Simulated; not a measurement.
**NH3 (singlet): correlated methods under varied settings at scale of all distances = 1.000**

Aim: run NH3 (singlet) at one geometry under a spread of methods and options, and see what each costs and gives.

Method: the settings change from run to run; program: unnamed code, Gaussian basis.

14 further runs of the same task are left out: 3 for a known fault of the program, 9 that didn't finish, 2 set aside as unsound or not needed.

## 1. The geometry

The geometry derives from a PBE0/def2-TZVP stationary point (not a proven minimum). All distances are scaled together.

4 atoms, charge 0, spin multiplicity 1.

Atoms are counted from 1 here; the program's logs count them from 0.

Bond lengths: N1–H2 1.012 Å, N1–H3 1.012 Å, N1–H4 1.012 Å. Angles: H2–N1–H3 107.1°, H2–N1–H4 107.1°, H3–N1–H4 107.1°.

## 2. CISD/x2c-TZVPPall

The input, in.yaml:

```yaml
crystal:
  periodic: [false, false, false]
  atoms:
    - {symbol: N, position_ang: [0.000346, -0.000071, -0.066679]}
    - {symbol: H, position_ang: [0.938533, 0.012953, 0.313733]}
    - {symbol: H, position_ang: [-0.482601, 0.808210, 0.305505]}
    - {symbol: H, position_ang: [-0.460745, -0.820176, 0.307354]}
basis:
  gaussian: {orbitals: x2c-TZVPPall}
correlation: {active_space: {ras: {orbitals: [5, 0, 68], electrons: 10, max_holes: 2, max_particles: 2}, fixed_orbitals: true}}
accuracy: high
```

Launch:

```
> dft run in.yaml --threads 1 --pin off --events-out ev --progress --plain --max-ram 2393MiB
```

What it wrote:

```text
Functional definition: HF
  name "HF"
  cite "Fock, Z. Phys. 61, 126 (1930) doi:10.1007/BF01340294"
  parent pbe
  exchange = exact_x
  correlation = 0
1247 factors; integrals over basis functions are off by at most 3.1e-9 eV
mean field evaluation 1: about -1528.8620 eV, gradient 3.0e1 eV
mean field evaluation 2: about -1528.8599 eV, gradient 3.0e1 eV
mean field evaluation 4: about -1530.6256 eV, gradient 1.6e0 eV
mean field evaluation 8: about -1530.6365 eV, gradient 5.5e-4 eV
mean field evaluation 16: about -1530.6365 eV, gradient 2.2e-8 eV
mean field -1530.63653557 eV, -56.2498551794 hartree, gradient 2.2e-8 eV, S^2 0.000000; 0 other end points of the search recorded, 0 dependent functions left out
reference -1530.63653557 eV, -56.2498551794 hartree; 5, 5 occupied and 68, 68 virtual orbitals, 1247 factors
state -1537.57489948 eV, -56.5048353502 hartree
Total energy: -1537.57489948 eV, -56.5048353502 hartree
Relativity: scalar
```

Wall time 3.9 s (1 thread of Arm Neoverse V1, shared host); peak memory 0.26 GiB.

From the report: 81,973 determinants.

## 3. CCSD(T) on UHF/6-31G

Changes to in.yaml since step 2:

```diff
@@ -8,4 +8,6 @@
 basis:
-  gaussian: {orbitals: x2c-TZVPPall}
-correlation: {active_space: {ras: {orbitals: [5, 0, 68], electrons: 10, max_holes: 2, max_particles: 2}, fixed_orbitals: true}}
+  gaussian: {orbitals: 6-31G}
+magnetization: {spin_polarized: true, initial_magnetization: 0}
+correlation: {method: ccsd_t, electrons: outside_noble_gas}
 accuracy: high
+output: {forces: true}
```

Same command.

What it wrote, shortened:

```text
Functional definition: HF
  name "HF"
  cite "Fock, Z. Phys. 61, 126 (1930) doi:10.1007/BF01340294"
  parent pbe
[...]
351 factors; integrals over basis functions are off by at most 9.2e-9 eV
[...]
mean field -1528.22880164 eV, -56.1613725896 hartree, gradient 3.3e-8 eV, S^2 0.000000; 0 other end points of the search recorded, 0 dependent functions left out
1 core orbitals not correlated: weight in the atoms' cores, before any rotation towards them, 1.000 or more for the frozen orbitals, at most 0.000 for the correlated occupied ones
reference -1528.22880164 eV, -56.1613725896 hartree; 4, 4 occupied and 10, 10 virtual orbitals, 351 factors
second order -3.15055282 eV of doubles, -0.00000000 eV of singles
cycle   1  -3.36348223 eV  change   -2.1e-1 eV  update   3.6e-2
[...]
cycle  17  -3.49944831 eV  change   7.6e-10 eV  update  9.9e-10
perturbative correction -0.03858542 eV, -0.0014179879 hartree
[...]
Total energy: -1531.76683537 eV, -56.2913929311 hartree
Atom 0 at     0.000346    -0.000071    -0.066679 Å, force    -0.002440     0.000502     0.471033 eV/Å
Atom 1 at     0.938533     0.012953     0.313733 Å, force     0.680913     0.008965    -0.153490 eV/Å
Atom 2 at    -0.482601     0.808210     0.305505 Å, force    -0.347142     0.584265    -0.159440 eV/Å
Atom 3 at    -0.460745    -0.820176     0.307354 Å, force    -0.331331    -0.593732    -0.158102 eV/Å
Dipole moment:    -0.002412     0.000495     0.464475 e Å
```

It took 0.42 s on 1 thread of Arm Neoverse V1, shared host.

From the report: ⟨S²⟩ of the determinant 0.000 (pure singlet: 0.00); correlation -3.5380 eV; T1 0.006; largest double amplitude 0.06.

## 4. CCSDT(Q) on RHF/6-31G

Changes to in.yaml since step 3:

```diff
@@ -9,5 +9,4 @@
   gaussian: {orbitals: 6-31G}
-magnetization: {spin_polarized: true, initial_magnetization: 0}
-correlation: {method: ccsd_t, electrons: outside_noble_gas}
-accuracy: high
-output: {forces: true}
+magnetization: {spin_polarized: false}
+correlation: {method: ccsdt_q, electrons: outside_noble_gas}
+scf: {lower_state_search: off}
```

Launched as before.

What it wrote, shortened:

```text
Functional definition: HF
  name "HF"
  cite "Fock, Z. Phys. 61, 126 (1930) doi:10.1007/BF01340294"
  parent pbe
[...]
345 factors; integrals over basis functions are off by at most 2.0e-8 eV
[...]
mean field -1528.22880162 eV, -56.1613725890 hartree, gradient 1.5e-6 eV, S^2 0.000000; 0 other end points of the search recorded, 0 dependent functions left out
1 core orbitals not correlated: weight in the atoms' cores, before any rotation towards them, 1.000 or more for the frozen orbitals, at most 0.000 for the correlated occupied ones
reference -1528.22880162 eV, -56.1613725890 hartree; 4, 4 occupied and 10, 10 virtual orbitals, 345 factors
second order -3.15055283 eV of doubles, -0.00000000 eV of singles
cycle   1  -3.36348199 eV  change   -2.1e-1 eV  update   3.9e-2
[...]
cycle  11  -3.54160559 eV  change   7.6e-10 eV  update   2.4e-7
perturbative correction -0.00808380 eV, -0.0002970742 hartree
Total energy: -1531.77849101 eV, -56.2918212678 hartree
Checks for a lower state left out: stability, starts, cluster_reference, orbital_swaps, neighbouring_geometries, increment
```

Wall time 0.36 s (1 thread of Arm Neoverse V1, shared host).

From the report: correlation -3.5497 eV; T1 0.006; largest double amplitude 0.06.

## 5. CCSD/6-31G

Changes to in.yaml since step 4:

```diff
@@ -10,3 +10,5 @@
 magnetization: {spin_polarized: false}
-correlation: {method: ccsdt_q, electrons: outside_noble_gas}
+hamiltonian: {xc: {name: PBE0}}
+correlation: {method: ccsd, electrons: all}
 scf: {lower_state_search: off}
+output: {forces: true}
```

The command is unchanged.

What it wrote, shortened:

```text
Functional definition: PBE0
  name "PBE0"
  cite "Adamo & Barone, J. Chem. Phys. 110, 6158 (1999) doi:10.1063/1.478522"
  cite "Perdew, Burke & Ernzerhof, Phys. Rev. Lett. 77, 3865 (1996) doi:10.1103/PhysRevLett.77.3865"
  parent pbe
[...]
228 factors; integrals over basis functions are off by at most 2.9e-4 eV
[...]
mean field -1536.29833249 eV, -56.4579223786 hartree, gradient 1.8e-6 eV, S^2 0.000000; 0 other end points of the search recorded, 0 dependent functions left out
reference -1528.19540172 eV, -56.1601451653 hartree; 5, 5 occupied and 10, 10 virtual orbitals, 228 factors
second order -3.21036923 eV of doubles, -0.03465868 eV of singles
cycle   1  -3.42711500 eV  change   -1.9e-1 eV  update   3.5e-2
[...]
cycle   8  -3.55881310 eV  change    4.0e-6 eV  update   3.6e-6
[...]
Total energy: -1531.75421482 eV, -56.2909291343 hartree
Atom 0 at     0.000346    -0.000071    -0.066679 Å, force    -0.002824     0.000581     0.544896 eV/Å
Atom 1 at     0.938533     0.012953     0.313733 Å, force     0.638994     0.008374    -0.178329 eV/Å
Atom 2 at    -0.482601     0.808210     0.305505 Å, force    -0.325502     0.548107    -0.183911 eV/Å
Atom 3 at    -0.460745    -0.820176     0.307354 Å, force    -0.310669    -0.557062    -0.182656 eV/Å
Dipole moment:    -0.002422     0.000497     0.466399 e Å
Checks for a lower state left out: starts, cluster_reference, orbital_swaps, neighbouring_geometries, increment
```

Run time: 0.48 s. Hardware: 1 thread of Arm Neoverse V1, shared host.

From the report: correlation -3.5588 eV; T1 0.004; largest double amplitude 0.06. The orbitals are Kohn-Sham ones, so correlation energy and T1 don't compare with those on Hartree-Fock orbitals.

## 6. BCCD on UHF/aug-cc-pVDZ

Changes to in.yaml since step 5:

```diff
@@ -8,7 +8,6 @@
 basis:
-  gaussian: {orbitals: 6-31G}
-magnetization: {spin_polarized: false}
-hamiltonian: {xc: {name: PBE0}}
-correlation: {method: ccsd, electrons: all}
-scf: {lower_state_search: off}
+  gaussian: {orbitals: aug-cc-pVDZ}
+magnetization: {spin_polarized: true, initial_magnetization: 0}
+correlation: {method: bccd, electrons: all}
+accuracy: high
 output: {forces: true}
```

Launched as before.

What it wrote, shortened:

```text
Functional definition: HF
  name "HF"
  cite "Fock, Z. Phys. 61, 126 (1930) doi:10.1007/BF01340294"
  parent pbe
[...]
961 factors; integrals over basis functions are off by at most 2.7e-9 eV
[...]
mean field -1529.42680355 eV, -56.2053983476 hartree, gradient 1.3e-8 eV, S^2 0.000000; 1 other end points of the search recorded, 0 dependent functions left out
reference -1529.42680355 eV, -56.2053983476 hartree; 5, 5 occupied and 45, 45 virtual orbitals, 961 factors
second order -5.50123588 eV of doubles, -0.00000000 eV of singles
cycle   1  -5.75836081 eV  change   -2.6e-1 eV  update   4.4e-2
[...]
cycle  20  -5.89648023 eV  change  -6.2e-10 eV  update  3.4e-10
[...]
Total energy: -1535.32328377 eV, -56.4220899992 hartree
Atom 0 at     0.000346    -0.000071    -0.066679 Å, force     0.002181    -0.000446    -0.418673 eV/Å
Atom 1 at     0.938533     0.012953     0.313733 Å, force     0.285994     0.003999     0.141041 eV/Å
Atom 2 at    -0.482601     0.808210     0.305505 Å, force    -0.147421     0.246542     0.138534 eV/Å
Atom 3 at    -0.460745    -0.820176     0.307354 Å, force    -0.140755    -0.250094     0.139098 eV/Å
Dipole moment:    -0.001641     0.000337     0.315975 e Å
```

It took 13 s on 1 thread of Arm Neoverse V1, shared host; peak memory 0.43 GiB.

From the report: ⟨S²⟩ of the determinant 0.000 (pure singlet: 0.00); correlation -5.8965 eV; largest double amplitude 0.03.

## 7. All runs side by side

Where basis and cores are those of an earlier FCI/6-31G run (-1531.7785 eV), and the state is the same kind, the miss against it is given.

| level | correlated | functions | energy (eV) | from FCI (meV) | time |
| --- | --- | --- | --- | --- | --- |
| CISD/x2c-TZVPPall | all | 73 | -1537.5749 |  | 3.9 s |
| CCSD(T) on UHF/6-31G | outside noble gas | 15 | -1531.7668 | 11.7 | 0.42 s |
| CCSDT(Q) on RHF/6-31G | outside noble gas | 15 | -1531.7785 | 0.1 | 0.36 s |
| CCSD/6-31G (on PBE0 orbitals) | all | 15 | -1531.7542 |  | 0.48 s |
| BCCD on UHF/aug-cc-pVDZ | all | 50 | -1535.3233 |  | 13 s |

## 8. Summary of results

| quantity | value |
| --- | --- |
| runs | 5 |
| quickest | CCSDT(Q) on RHF/6-31G, 0.36 s |
| slowest | BCCD on UHF/aug-cc-pVDZ, 13 s |

**Reading.** Total energies in different bases, with other cores or another treatment of relativity can't be set against each other. BCCD on UHF/aug-cc-pVDZ took 35 times as long as CCSDT(Q) on RHF/6-31G; the jobs differ in more than the method. Among the correlated runs with a miss given, it spans +0 to +12 meV.
